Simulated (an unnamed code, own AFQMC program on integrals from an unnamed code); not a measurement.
# C2 (triplet): AFQMC on the coupled-cluster ladder, cc-pVQZ

How near does AFQMC come to the top of the ladder for C2 (triplet)?

Computed with the unnamed code, Gaussian basis, and an in-house AFQMC program on its integrals; all values are calculated. Level: cc-pVQZ, frozen cores.

Plan: PBE (unrestricted); CCSD(T) on ROHF; r2SCAN (unrestricted); PBE0 (unrestricted); B3LYP (unrestricted); wB97M-V (unrestricted); B2PLYP (unrestricted); Phaseless AFQMC, CISD trial on ROHF; Phaseless AFQMC, single-determinant trial on ROHF; CCSD(T) on UHF; Phaseless AFQMC, CISD trial on UHF; Phaseless AFQMC, single-determinant trial on UHF.

5 further runs of the same task are left out: 2 for a known fault of the program, 3 that didn't finish.

### 1 The system

The geometry is a PBE0/def2-TZVP stationary point (not a proven minimum).

2 atoms, charge 0, spin multiplicity 3.

Atoms are counted from 1 here; the program's logs count them from 0.

Bond lengths: C1–C2 1.301 Å.

### 2 PBE (unrestricted)

The input, in.yaml:

```yaml
crystal:
  periodic: [false, false, false]
  atoms:
    - {symbol: C, position_ang: [0.000000, 0.000000, 0.000000]}
    - {symbol: C, position_ang: [0.000000, 0.000000, 1.301443]}
basis:
  gaussian: {orbitals: cc-pVQZ}
magnetization: {spin_polarized: true, initial_magnetization: 2}
hamiltonian: {xc: {name: PBE}}
output: {orbitals: {seedname: orbitals}}
```

Command:

```sh
$ dft run in.yaml --threads 1 --pin off --events-out ev --progress --plain --max-ram 5120MiB --backend cpu
```

What it wrote:

```text
Functional definition: PBE
  name "PBE"
  cite "Perdew, Burke & Ernzerhof, Phys. Rev. Lett. 77, 3865 (1996) doi:10.1103/PhysRevLett.77.3865"
  parent pbe
  parameter kappa = 0.804
  parameter beta = 0.06672455060314922
  exchange = pbe_x(kappa = kappa, mu = beta*pi^2/3)
  correlation = pbe_c(beta = beta)
344 factors; their error is unknown
mean field evaluation 1: about -2062.2978 eV, gradient 1.8e1 eV
mean field evaluation 2: about -2062.6089 eV, gradient 1.6e1 eV
mean field evaluation 4: about -2063.9439 eV, gradient 5.7e-2 eV
mean field evaluation 8: about -2063.9405 eV, gradient 6.5e-3 eV
mean field evaluation 16: about -2061.9855 eV, gradient 8.4e0 eV
mean field evaluation 32: about -2063.0873 eV, gradient 1.0e0 eV
mean field -2063.94054896 eV, -75.8484161853 hartree, gradient 1.8e-5 eV, S^2 2.002946; 6 other end points of the search recorded, 0 dependent functions left out
reference -2063.94057274 eV, -75.8484170592 hartree; 7, 5 occupied and 103, 105 virtual orbitals, 344 factors
Total energy: -2063.94057274 eV, -75.8484170592 hartree
```

It took 2 s on 1 thread, shared host; peak memory 0.73 GiB.

From the report: ⟨S²⟩ of the determinant 2.003 (pure triplet: 2.00).

### 3 CCSD(T) on ROHF

The input, in.yaml:

```yaml
crystal:
  periodic: [false, false, false]
  atoms:
    - {symbol: C, position_ang: [0.000000, 0.000000, 0.000000]}
    - {symbol: C, position_ang: [0.000000, 0.000000, 1.301443]}
basis:
  gaussian: {orbitals: cc-pVQZ}
magnetization: {spin_polarized: false, initial_magnetization: 2}
correlation: {method: ccsd_t, electrons: outside_noble_gas, hamiltonian_folder: ham}
```

Command:

```sh
$ dft run in.yaml --threads 1 --pin off --events-out ev --progress --plain --max-ram 15360MiB --backend cuda --devices 0, --max-vram 18GiB
```

What it wrote, shortened:

```text
Functional definition: HF
  name "HF"
  cite "Fock, Z. Phys. 61, 126 (1930) doi:10.1007/BF01340294"
  parent pbe
[...]
662 factors; integrals over basis functions are off by at most 9.0e-4 eV
[...]
mean field -2054.83915489 eV, -75.5139461224 hartree, gradient 9.6e-7 eV, S^2 2.000000; 10 other end points of the search recorded, 0 dependent functions left out
[...]
determinant -2054.83915489 eV, -75.5139461224 hartree, with singles and doubles -2061.60258833 eV, -75.7624977169 hartree
determinant -2054.50417854 eV, -75.5016359682 hartree, with singles and doubles -2062.11224565 eV, -75.7812272776 hartree
determinant -2054.27876802 eV, -75.4933522845 hartree, with singles and doubles -2062.21826317 eV, -75.7851233497 hartree
determinant -2052.92917909 eV, -75.4437558062 hartree, with singles and doubles -2060.58086833 eV, -75.7249501994 hartree
[...]
determinant -2054.50417854 eV, -75.5016359682 hartree, with singles and doubles -2061.98084877 eV, -75.7763985316 hartree
determinant -2054.27876802 eV, -75.4933522845 hartree, with singles and doubles -2062.02208434 eV, -75.7779139109 hartree
determinant -2054.50417854 eV, -75.5016359682 hartree, with singles and doubles -2062.00909503 eV, -75.7774365624 hartree
determinant -2054.27876802 eV, -75.4933522845 hartree, with singles and doubles -2062.02217418 eV, -75.7779172123 hartree
2 core orbitals not correlated: weight in the atoms' cores, before any rotation towards them, 1.000 or more for the frozen orbitals, at most 0.000 for the correlated occupied ones
reference -2054.27876802 eV, -75.4933522845 hartree; 5, 3 occupied and 103, 105 virtual orbitals, 662 factors
second order -7.42200878 eV of doubles, -0.13399017 eV of singles
cycle   1  -7.74340206 eV  change    4.1e-6 eV  update   2.0e-6
perturbative correction -0.52068085 eV, -0.0191346685 hartree
Total energy: -2062.54285093 eV, -75.7970517298 hartree
```

Wall time 4.4 s (1 × H100 (card shared with other runs) with 1 thread, shared host); peak host memory 0.84 GiB.

From the report: correlation -8.2641 eV; T1 0.023; largest double amplitude 0.11.

This run also writes the integrals to the folder ham.

### 4 r2SCAN (unrestricted)

The input, in.yaml:

```yaml
crystal:
  periodic: [false, false, false]
  atoms:
    - {symbol: C, position_ang: [0.000000, 0.000000, 0.000000]}
    - {symbol: C, position_ang: [0.000000, 0.000000, 1.301443]}
basis:
  gaussian: {orbitals: cc-pVQZ}
magnetization: {spin_polarized: true, initial_magnetization: 2}
hamiltonian: {xc: {name: r2SCAN}}
```

Command:

```sh
$ dft run in.yaml --threads 1 --pin off --events-out ev --progress --plain --max-ram 5120MiB --backend cpu
```

What it wrote:

```text
Functional definition: r2SCAN
  name "r2SCAN"
  cite "Furness, Kaplan, Ning, Perdew & Sun, J. Phys. Chem. Lett. 11, 8208 (2020) doi:10.1021/acs.jpclett.0c02405"
  cite "Furness, Kaplan, Ning, Perdew & Sun, J. Phys. Chem. Lett. 11, 9248 (2020) doi:10.1021/acs.jpclett.0c03077"
  parent r2scan
  parameter k0 = 0.174
  parameter k1 = 0.065
  parameter a1 = 4.9479
  exchange = r2scan_x(k0 = k0, k1 = k1, a1 = a1)
  correlation = r2scan_c
344 factors; their error is unknown
mean field evaluation 1: about -2064.1601 eV, gradient 1.6e1 eV
mean field evaluation 2: about -2064.7444 eV, gradient 1.1e1 eV
mean field evaluation 4: about -2065.3619 eV, gradient 8.4e-2 eV
mean field evaluation 8: about -2065.3595 eV, gradient 7.1e-3 eV
mean field evaluation 16: about -2064.1698 eV, gradient 8.3e0 eV
mean field evaluation 32: about -2064.5392 eV, gradient 2.3e-5 eV
mean field -2065.35945394 eV, -75.9005599814 hartree, gradient 4.4e-5 eV, S^2 2.005627; 7 other end points of the search recorded, 0 dependent functions left out
reference -2065.35946264 eV, -75.9005603011 hartree; 7, 5 occupied and 103, 105 virtual orbitals, 344 factors
Total energy: -2065.35946264 eV, -75.9005603011 hartree
```

It took 5.5 s on 1 thread, shared host; peak memory 0.73 GiB.

From the report: ⟨S²⟩ of the determinant 2.006 (pure triplet: 2.00).

### 5 PBE0 (unrestricted)

in.yaml, as its differences from that of step 4:

```diff
@@ -8,2 +8,3 @@
 magnetization: {spin_polarized: true, initial_magnetization: 2}
-hamiltonian: {xc: {name: r2SCAN}}
+hamiltonian: {xc: {name: PBE0}}
+output: {orbitals: {seedname: orbitals}}
```

Launched as before.

What it wrote:

```text
Functional definition: PBE0
  name "PBE0"
  cite "Adamo & Barone, J. Chem. Phys. 110, 6158 (1999) doi:10.1063/1.478522"
  cite "Perdew, Burke & Ernzerhof, Phys. Rev. Lett. 77, 3865 (1996) doi:10.1103/PhysRevLett.77.3865"
  parent pbe
  parameter a = 0.25
  parameter kappa = 0.804
  parameter beta = 0.06672455060314922
  exchange = (1 - a)*pbe_x(kappa = kappa, mu = beta*pi^2/3) + a*exact_x
  correlation = pbe_c(beta = beta)
366 factors; their error is unknown
mean field evaluation 1: about -2063.0035 eV, gradient 1.3e1 eV
mean field evaluation 2: about -2063.5422 eV, gradient 7.8e0 eV
mean field evaluation 4: about -2063.8395 eV, gradient 4.3e-2 eV
mean field evaluation 8: about -2063.8395 eV, gradient 3.1e-3 eV
mean field evaluation 16: about -2063.8395 eV, gradient 1.4e-5 eV
mean field -2063.83950138 eV, -75.8447027551 hartree, gradient 8.7e-6 eV, S^2 2.004838; 3 other end points of the search recorded, 0 dependent functions left out
reference -2063.83951955 eV, -75.8447034226 hartree; 7, 5 occupied and 103, 105 virtual orbitals, 366 factors
Total energy: -2063.83951955 eV, -75.8447034226 hartree
```

Wall time 2 s (1 thread, shared host); peak memory 1.6 GiB.

From the report: ⟨S²⟩ of the determinant 2.005 (pure triplet: 2.00).

### 6 B3LYP (unrestricted)

in.yaml, as its differences from that of step 5:

```diff
@@ -8,3 +8,2 @@
 magnetization: {spin_polarized: true, initial_magnetization: 2}
-hamiltonian: {xc: {name: PBE0}}
-output: {orbitals: {seedname: orbitals}}
+hamiltonian: {xc: {name: B3LYP}}
```

Launched as before.

What it wrote, shortened:

```text
Functional definition: B3LYP
  name "B3LYP"
  cite "Stephens, Devlin, Chabalowski & Frisch, J. Phys. Chem. 98, 11623 (1994) doi:10.1021/j100096a001"
  cite "Becke, Phys. Rev. A 38, 3098 (1988) doi:10.1103/PhysRevA.38.3098"
  cite "Lee, Yang & Parr, Phys. Rev. B 37, 785 (1988) doi:10.1103/PhysRevB.37.785"
  cite "Vosko, Wilk & Nusair, Can. J. Phys. 58, 1200 (1980) doi:10.1139/p80-159"
[...]
344 factors; their error is unknown
[...]
mean field -2066.67267101 eV, -75.9488198187 hartree, gradient 1.1e-5 eV, S^2 2.004464; 2 other end points of the search recorded, 0 dependent functions left out
reference -2066.67282837 eV, -75.9488256014 hartree; 7, 5 occupied and 103, 105 virtual orbitals, 344 factors
Total energy: -2066.67282837 eV, -75.9488256014 hartree
```

Run time: 1.9 s. Hardware: 1 thread, shared host; peak memory 1.6 GiB.

From the report: ⟨S²⟩ of the determinant 2.004 (pure triplet: 2.00).

### 7 wB97M-V (unrestricted)

in.yaml, as its differences from that of step 6:

```diff
@@ -8,2 +8,3 @@
 magnetization: {spin_polarized: true, initial_magnetization: 2}
-hamiltonian: {xc: {name: B3LYP}}
+hamiltonian: {xc: {name: wB97M-V}}
+output: {orbitals: {seedname: orbitals}}
```

Same command.

What it wrote, shortened:

```text
Functional definition: wB97M-V
  name "wB97M-V"
  cite "Mardirossian & Head-Gordon, J. Chem. Phys. 144, 214110 (2016) doi:10.1063/1.4952647"
  cite "Becke, J. Chem. Phys. 107, 8554 (1997) doi:10.1063/1.475007"
  cite "Vydrov & Van Voorhis, J. Chem. Phys. 133, 244103 (2010) doi:10.1063/1.3521275"
  # Of w^i u^j: cxij and so on, Table III.
[...]
  gx(w, u) = 1 - cx + cx01*u + cx10*w
  gss(w, u) = css00 + css04*u^4 + css10*w + css20*w^2 + css43*w^4*u^3
  gos(w, u) = cos00 + cos10*w + (cos20 + cos21*u)*w^2 + (cos60 + cos61*u)*w^6
[...]
      + integral(e_c_pw_mod_opposite_spin*gos(b97_w_opposite, b97_u_opposite)) + vv10(b, c)
344 factors; their error is unknown
78 factors; integrals over basis functions are off by at most 8.4e-5 eV
[...]
mean field -2065.85159393 eV, -75.9186457923 hartree, gradient 6.4e-6 eV, S^2 2.003611; 2 other end points of the search recorded, 0 dependent functions left out
reference -2065.85162338 eV, -75.9186468749 hartree; 7, 5 occupied and 103, 105 virtual orbitals, 344 factors
Total energy: -2065.85162338 eV, -75.9186468749 hartree
```

It took 6 s on 1 thread, shared host; peak memory 1.6 GiB.

From the report: ⟨S²⟩ of the determinant 2.004 (pure triplet: 2.00).

### 8 B2PLYP (unrestricted)

in.yaml, as its differences from that of step 7:

```diff
@@ -8,3 +8,3 @@
 magnetization: {spin_polarized: true, initial_magnetization: 2}
-hamiltonian: {xc: {name: wB97M-V}}
-output: {orbitals: {seedname: orbitals}}
+hamiltonian: {xc: {name: B2PLYP}}
+correlation: {electrons: outside_noble_gas}
```

The command is unchanged.

What it wrote, shortened:

```text
Functional definition: B2PLYP
  name "B2PLYP"
  cite "Grimme, J. Chem. Phys. 124, 034108 (2006) doi:10.1063/1.2148954"
  cite "Becke, Phys. Rev. A 38, 3098 (1988) doi:10.1103/PhysRevA.38.3098"
  cite "Lee, Yang & Parr, Phys. Rev. B 37, 785 (1988) doi:10.1103/PhysRevB.37.785"
[...]
662 factors; integrals over basis functions are off by at most 9.0e-4 eV
[...]
mean field -2062.55840167 eV, -75.7976232091 hartree, gradient 7.4e-6 eV, S^2 2.035491; 8 other end points of the search recorded, 0 dependent functions left out
2 core orbitals not correlated: weight in the atoms' cores, before any rotation towards them, 1.000 or more for the frozen orbitals, at most 0.000 for the correlated occupied ones
reference -2062.55850355 eV, -75.7976269529 hartree; 5, 3 occupied and 103, 105 virtual orbitals, 662 factors
second order -8.36405432 eV of doubles, -0.00000000 eV of singles
Total energy: -2064.81679821 eV, -75.8806177512 hartree
```

Run time: 5.5 s. Hardware: 1 thread, shared host; peak memory 1.6 GiB.

From the report: ⟨S²⟩ of the determinant 2.035 (pure triplet: 2.00).

### 9 Phaseless AFQMC, CISD trial on ROHF

It reads the integrals that the CCSD(T) run on this determinant wrote.

Command:

```sh
$ afqmc ham --method phaseless --trial cisd --walkers 400 --populations 10 --least-time 60 --time-step 0.005 --steps-per-block 50 --equilibration-blocks 28 --max-blocks 4000 --target-error 0.00017 --factor-cut 1e-05 --start spin_pure --seed 158 --release-times 0.24,0.5,1,1.5 --release-step 0.02 --release-every 3 --taylor-order 6
```

What it wrote:

```text
orbitals 108  electrons 5 3  factors 662 of 662
reference energy -75.49335228 Eh
CCSD correlation -0.28456500 Eh in 11 cycles, weight of the determinant in the CISD state 0.8667
energy of the start -75.777909 Eh
 block  time / (1/Eh)  mean weight  energy / Eh
     1     0.250  0.9998  -75.777515
     2     0.500  0.9998  -75.781005
     3     0.750  1.0001  -75.786838
     4     1.000  0.9989  -75.787317
     5     1.250  0.9998  -75.789471
     6     1.500  1.0003  -75.791422
     7     1.750  1.0008  -75.794880
     8     2.000  0.9999  -75.794314
     9     2.250  0.9995  -75.795371
    10     2.500  0.9993  -75.793407
    18     4.500  0.9998  -75.801475
    35     8.750  0.9993  -75.796313
    52    13.000  1.0000  -75.792186
    69    17.250  1.0002  -75.798785
    86    21.500  0.9996  -75.799794
   103    25.750  0.9997  -75.791560
   120    30.000  0.9987  -75.799578
   137    34.250  1.0011  -75.796266
   154    38.500  1.0008  -75.794987
   171    42.750  1.0008  -75.798576
   188    47.000  0.9999  -75.796077
   205    51.250  1.0013  -75.796774
   222    55.500  1.0003  -75.797151
   239    59.750  0.9989  -75.794171
   256    64.000  0.9997  -75.797942
   273    68.250  1.0000  -75.800167
   290    72.500  1.0009  -75.789656
   307    76.750  1.0004  -75.796346
   324    81.000  0.9983  -75.798893
   341    85.250  1.0001  -75.797499
   358    89.500  1.0000  -75.792931
   375    93.750  1.0005  -75.791094
   392    98.000  0.9993  -75.791884
   409   102.250  0.9994  -75.797082
   426   106.500  0.9974  -75.796457
   443   110.750  0.9989  -75.790137
   460   115.000  0.9998  -75.791811
   477   119.250  1.0008  -75.798745
   494   123.500  1.0008  -75.798403
   511   127.750  1.0014  -75.795005
   528   132.000  0.9993  -75.795221
   545   136.250  0.9999  -75.794258
   562   140.500  1.0005  -75.795725
   579   144.750  0.9999  -75.798866
   596   149.000  0.9979  -75.792504
   613   153.250  1.0011  -75.798758
   630   157.500  1.0011  -75.795546
   647   161.750  0.9996  -75.800472
   664   166.000  1.0014  -75.798956
   681   170.250  1.0009  -75.800210
error from the spread of 10 populations
released: time / (1/Eh)  energy / Eh  error  mean overlap
  0.24  -75.797051  0.000255  0.9954
  0.50  -75.797704  0.000225  0.9907
  1.00  -75.798596  0.000150  0.9865
  1.50  -75.798571  0.000220  0.9816
energy -75.795942 +/- 0.000335 Eh
```

Energy -2062.5126 ± 0.0091 eV. Caveats: constraint bias not in the error; error above the target.

### 10 Phaseless AFQMC, single-determinant trial on ROHF

It reads the integrals that the CCSD(T) run on this determinant wrote.

Command:

```sh
$ afqmc ham --method phaseless --trial hf --walkers 400 --populations 10 --least-time 40 --time-step 0.005 --steps-per-block 20 --equilibration-blocks 112 --max-blocks 4000 --target-error 0.0008500000000000001 --factor-cut 1e-05 --start spin_pure --seed 9065 --taylor-order 6
```

What it wrote:

```text
orbitals 108  electrons 5 3  factors 662 of 662
reference energy -75.49335228 Eh
CCSD correlation -0.28456500 Eh in 11 cycles, weight of the determinant in the CISD state 0.8667
energy of the start -75.493354 Eh
 block  time / (1/Eh)  mean weight  energy / Eh
     1     0.100  1.0012  -75.567710
     2     0.200  1.0006  -75.617626
     3     0.300  1.0022  -75.652764
     4     0.400  1.0028  -75.679296
     5     0.500  1.0016  -75.690949
     6     0.600  1.0019  -75.713476
     7     0.700  1.0000  -75.726863
     8     0.800  1.0017  -75.732402
     9     0.900  1.0006  -75.739957
    10     1.000  0.9992  -75.745081
    40     4.000  0.9991  -75.781637
    79     7.900  1.0002  -75.783464
   118    11.800  0.9990  -75.791380
   157    15.700  1.0007  -75.770361
   196    19.600  0.9999  -75.802527
   235    23.500  0.9987  -75.767673
   274    27.400  1.0005  -75.780387
   313    31.300  1.0001  -75.784757
   352    35.200  1.0007  -75.777417
   391    39.100  0.9995  -75.779903
   430    43.000  0.9995  -75.753743
   469    46.900  1.0005  -75.768576
   508    50.800  0.9997  -75.807345
   547    54.700  0.9995  -75.781533
   586    58.600  0.9985  -75.777257
   625    62.500  0.9992  -75.761843
   664    66.400  1.0018  -75.788962
   703    70.300  1.0001  -75.767221
   742    74.200  1.0011  -75.781565
   781    78.100  1.0009  -75.772665
   820    82.000  1.0010  -75.760486
   859    85.900  0.9996  -75.800261
   898    89.800  0.9997  -75.780889
   937    93.700  0.9982  -75.801447
   976    97.600  1.0000  -75.790773
  1015   101.500  1.0010  -75.769774
  1054   105.400  0.9979  -75.789528
  1093   109.300  0.9997  -75.771709
  1132   113.200  1.0002  -75.775643
  1171   117.100  1.0018  -75.740083
  1210   121.000  0.9996  -75.760006
  1249   124.900  0.9972  -75.780773
  1288   128.800  1.0012  -75.780222
  1327   132.700  1.0004  -75.777724
  1366   136.600  1.0002  -75.756760
  1405   140.500  0.9999  -75.747931
  1444   144.400  1.0005  -75.779393
  1483   148.300  0.9982  -75.767894
  1522   152.200  1.0007  -75.781543
  1561   156.100  1.0009  -75.789662
error from the spread of 10 populations
energy -75.778283 +/- 0.001404 Eh
```

Energy -2062.0321 ± 0.0382 eV. Caveats: constraint bias not in the error; error above the target.

### 11 CCSD(T) on UHF

in.yaml, as its differences from that of step 8:

```diff
@@ -8,3 +8,2 @@
 magnetization: {spin_polarized: true, initial_magnetization: 2}
-hamiltonian: {xc: {name: B2PLYP}}
-correlation: {electrons: outside_noble_gas}
+correlation: {method: ccsd_t, electrons: outside_noble_gas, hamiltonian_folder: ham}
```

Command:

```sh
$ dft run in.yaml --threads 1 --pin off --events-out ev --progress --plain --max-ram 15360MiB --backend cuda --devices 0, --max-vram 18GiB
```

What it wrote, shortened:

```text
Functional definition: HF
  name "HF"
  cite "Fock, Z. Phys. 61, 126 (1930) doi:10.1007/BF01340294"
  parent pbe
[...]
662 factors; integrals over basis functions are off by at most 9.0e-4 eV
[...]
mean field -2054.98603012 eV, -75.5193436872 hartree, gradient 1.8e-6 eV, S^2 2.069410; 18 other end points of the search recorded, 0 dependent functions left out
determinant -2054.98603012 eV, -75.5193436872 hartree, with singles and doubles -2061.78664381 eV, -75.7692616310 hartree
determinant -2054.93943515 eV, -75.5176313538 hartree, with singles and doubles -2061.59979811 eV, -75.7623951780 hartree
determinant -2054.81521394 eV, -75.5130663085 hartree, with singles and doubles -2061.99206640 eV, -75.7768107717 hartree
determinant -2054.71218147 eV, -75.5092799350 hartree, with singles and doubles -2062.08318739 eV, -75.7801594063 hartree
[...]
determinant -2054.98603012 eV, -75.5193436872 hartree, with singles and doubles -2061.43163681 eV, -75.7562153642 hartree
determinant -2054.81521394 eV, -75.5130663085 hartree, with singles and doubles -2061.97967527 eV, -75.7763554061 hartree
determinant -2054.71218147 eV, -75.5092799350 hartree, with singles and doubles -2062.00994076 eV, -75.7774676425 hartree
determinant -2054.49359583 eV, -75.5012470610 hartree, with singles and doubles -2062.03706828 eV, -75.7784645605 hartree
2 core orbitals not correlated: weight in the atoms' cores, before any rotation towards them, 1.000 or more for the frozen orbitals, at most 0.000 for the correlated occupied ones
reference -2054.49359583 eV, -75.5012470610 hartree; 5, 3 occupied and 103, 105 virtual orbitals, 662 factors
second order -7.19051299 eV of doubles, -0.00000000 eV of singles
cycle   1  -7.54347429 eV  change   -1.8e-6 eV  update   4.5e-6
perturbative correction -0.50692549 eV, -0.0186291683 hartree
Total energy: -2062.54399561 eV, -75.7970937962 hartree
```

Wall time 7.5 s (1 × H100 (card shared with other runs) with 1 thread, shared host); peak host memory 1.8 GiB.

From the report: ⟨S²⟩ of the determinant 2.018 (pure triplet: 2.00); correlation -8.0504 eV; T1 0.023; largest double amplitude 0.11.

This run also writes the integrals to the folder ham.

[end of part 1 of 2]

Hardware for the timed runs behind this: 1 to 2 threads (processor not recorded), plus one NVIDIA H100 GPU for 6 of the runs. Some GPUs were shared with other jobs. The unnamed code was a development build.
